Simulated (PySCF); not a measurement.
**CH₃Cl: electronic structure in real space**

Aim: take CH₃Cl and analyse its density (charges, bond critical points, surface potential), see where an electron leaves and enters and measure its response to a uniform field.

Method: levels as typed in each script, gas phase, geometry from GFN2-xTB; program: PySCF 2.14.0.

### Step 1. The system as given

SMILES `CCl`, 5 atoms, charge 0, spin multiplicity 1.

Bond lengths: C1–Cl2 1.777 Å, C1–H3 1.085 Å, C1–H4 1.085 Å, C1–H5 1.085 Å. Angles: Cl2–C1–H3 108.3°, Cl2–C1–H4 108.3°, Cl2–C1–H5 108.3°, H3–C1–H4 110.7°, H3–C1–H5 110.7°, H4–C1–H5 110.7°.

Geometry (Å):

```xyz
5

C    -1.1228    0.0000    0.0000
Cl    0.6544    0.0000    0.0000
H    -1.4628    0.6904   -0.7654
H    -1.4629   -1.0081   -0.2152
H    -1.4628    0.3177    0.9806
```

### Step 2. Density, bond paths and surface potential (PBE0/def2-tzvp)

input.py reads:

```python
import numpy as np
from pyscf import gto, scf, dft
from pyscf.scf import atom_ks, atom_hf
from scipy.linalg import block_diag

def solve(mol, dm0=None, hcore=None):
    mf = (dft.UKS if mol.spin else dft.RKS)(mol, xc='pbe0')
    mf.grids.level = 3
    mf = mf.density_fit(auxbasis='def2-universal-jkfit')
    mf.conv_tol, mf.max_cycle = 1e-8, 80
    if hcore is not None:
        mf.get_hcore = lambda *args: hcore
    mf.kernel(dm0)
    if not mf.converged:
        mf = mf.newton().run(mf.mo_coeff, mf.mo_occ, max_cycle=30)
    assert mf.converged, 'SCF not converged'
    return mf

mol = gto.M(atom='''
C     -1.12281     0.00000     0.00000
Cl     0.65444     0.00000     0.00000
H     -1.46285     0.69042    -0.76544
H     -1.46286    -1.00809    -0.21520
H     -1.46285     0.31769     0.98063
''', basis='def2-tzvp', charge=0, spin=0, verbose=4)
mf = solve(mol)
mf.analyze()
# spherically averaged free atoms, for the promolecule
atm = atom_ks.get_atm_nrks(mol, xc='pbe0')
pro = block_diag(*[(atm[a[0]][2] * atm[a[0]][3]) @ atm[a[0]][2].T for a in mol._atom])
np.savez('result.npz', e=mf.e_tot, c=mf.mo_coeff, occ=mf.mo_occ, eps=mf.mo_energy, pro=pro, dip=mf.dip_moment(verbose=0), s2=mf.spin_square()[0])
```

On the command line:

```bash
$ OMP_NUM_THREADS=1 python input.py
```

### Step 4. Removing and adding an electron (PBE0/def2-tzvp)

input.py reads:

```python
import numpy as np
from pyscf import gto, scf, dft
from pyscf.scf import atom_ks, atom_hf
from scipy.linalg import block_diag

def solve(mol, dm0=None, hcore=None):
    mf = (dft.UKS if mol.spin else dft.RKS)(mol, xc='pbe0')
    mf.grids.level = 3
    mf = mf.density_fit(auxbasis='def2-universal-jkfit')
    mf.conv_tol, mf.max_cycle = 1e-8, 80
    if hcore is not None:
        mf.get_hcore = lambda *args: hcore
    mf.kernel(dm0)
    if not mf.converged:
        mf = mf.newton().run(mf.mo_coeff, mf.mo_occ, max_cycle=30)
    assert mf.converged, 'SCF not converged'
    return mf

mol = gto.M(atom='''
C     -1.12281     0.00000     0.00000
Cl     0.65444     0.00000     0.00000
H     -1.46285     0.69042    -0.76544
H     -1.46286    -1.00809    -0.21520
H     -1.46285     0.31769     0.98063
''', basis='def2-tzvp', charge=0, spin=0, verbose=4)
mf = solve(mol)
out = dict(e0=mf.e_tot, dm0=mf.make_rdm1(), c=mf.mo_coeff, occ=mf.mo_occ, eps=mf.mo_energy)
for name, dq, spin in [('cation', 1, 1)]:
    ion = mol.copy().set(charge=mol.charge + dq, spin=spin).build()
    mi = solve(ion)
    if spin and dq > 0 and mol.nao < 130:
        c, _, stable, _ = mi.stability(return_status=True)
        if not stable:
            mi = solve(ion, mi.make_rdm1(c, mi.mo_occ))
    print(name, 'vertical energy change / eV', (mi.e_tot - mf.e_tot) * 27.211386)
    out.update({'e_' + name: mi.e_tot, 'dm_' + name: mi.make_rdm1(), 's2_' + name: mi.spin_square()[0], 'eps_' + name: mi.mo_energy, 'occ_' + name: mi.mo_occ})
# spherically averaged free atoms, for the promolecule
atm = atom_ks.get_atm_nrks(mol, xc='pbe0')
pro = block_diag(*[(atm[a[0]][2] * atm[a[0]][3]) @ atm[a[0]][2].T for a in mol._atom])
np.savez('result.npz', pro=pro, **out)
```

### Step 5. Response to an electric field (PBE0/def2-tzvp)

input.py reads:

```python
import numpy as np
from pyscf import gto, scf, dft
from pyscf.scf import atom_ks, atom_hf
from scipy.linalg import block_diag

def solve(mol, dm0=None, hcore=None):
    mf = (dft.UKS if mol.spin else dft.RKS)(mol, xc='pbe0')
    mf.grids.level = 3
    mf = mf.density_fit(auxbasis='def2-universal-jkfit')
    mf.conv_tol, mf.max_cycle = 1e-8, 80
    if hcore is not None:
        mf.get_hcore = lambda *args: hcore
    mf.kernel(dm0)
    if not mf.converged:
        mf = mf.newton().run(mf.mo_coeff, mf.mo_occ, max_cycle=30)
    assert mf.converged, 'SCF not converged'
    return mf

mol = gto.M(atom='''
C     -1.12281     0.00000     0.00000
Cl     0.65444     0.00000     0.00000
H     -1.46285     0.69042    -0.76544
H     -1.46286    -1.00809    -0.21520
H     -1.46285     0.31769     0.98063
''', basis='def2-tzvp', charge=0, spin=0, verbose=4)
field = np.array([0.004, 0.0, 0.0])  # atomic units
mol.set_common_orig(mol.atom_charges() @ mol.atom_coords() / mol.atom_charges().sum())
mf = solve(mol)
out = dict(dm0=mf.make_rdm1(), d0=mf.dip_moment(unit='AU'), e0=mf.e_tot)
for name, sign in (('p', 1), ('m', -1)):
    h = mf.get_hcore() + sign * np.einsum('x,xij->ij', field, mol.intor('int1e_r'))
    mi = solve(mol, mf.make_rdm1(), h)
    out.update({'dm' + name: mi.make_rdm1(), 'd' + name: mi.dip_moment(unit='AU'), 'e' + name: mi.e_tot})
# spherically averaged free atoms, for the promolecule
atm = atom_ks.get_atm_nrks(mol, xc='pbe0')
pro = block_diag(*[(atm[a[0]][2] * atm[a[0]][3]) @ atm[a[0]][2].T for a in mol._atom])
np.savez('result.npz', pro=pro, **out)
```

(Steps that only read results are left out.)

Q: Predict the outcome of this session. Wanted: dipole moment; HOMO, LUMO; polarisability along the field.

The runs gave:

| quantity | value |
| --- | --- |
| dipole moment (PBE0/def2-tzvp) | 1.93 D |
| HOMO, LUMO (PBE0/def2-tzvp) | -8.42, 0.83 eV |
| polarisability along the field (PBE0/def2-tzvp) | 31.5 bohr³ |

In words: At PBE0/def2-tzvp: The highest Hirshfeld charge is on H3, H4 and H5 (+0.06 e), the lowest on C1 (−0.08 e). A measured dipole moment of CH3Cl is 1.87 D (NIST CCCBDB Release 22 (SRD 101), experimental dipoles); the calculated 1.93 D misses it by +0.06 D. The geometry is from GFN2-xTB, and vibration is left out. All values hold at the given geometry, in the gas phase.

**Sources of the measured values.**

NIST CCCBDB Release 22 (SRD 101), experimental dipoles reports, for the gas of CH3Cl: dipole moment 1.87 D.

Time and hardware: 3 timed runs behind this (inputs of 5 atoms) needed 5.2 to 51 s of wall time each, on one thread of Arm Neoverse V1. The hosts were shared with other jobs, which can slow a run.
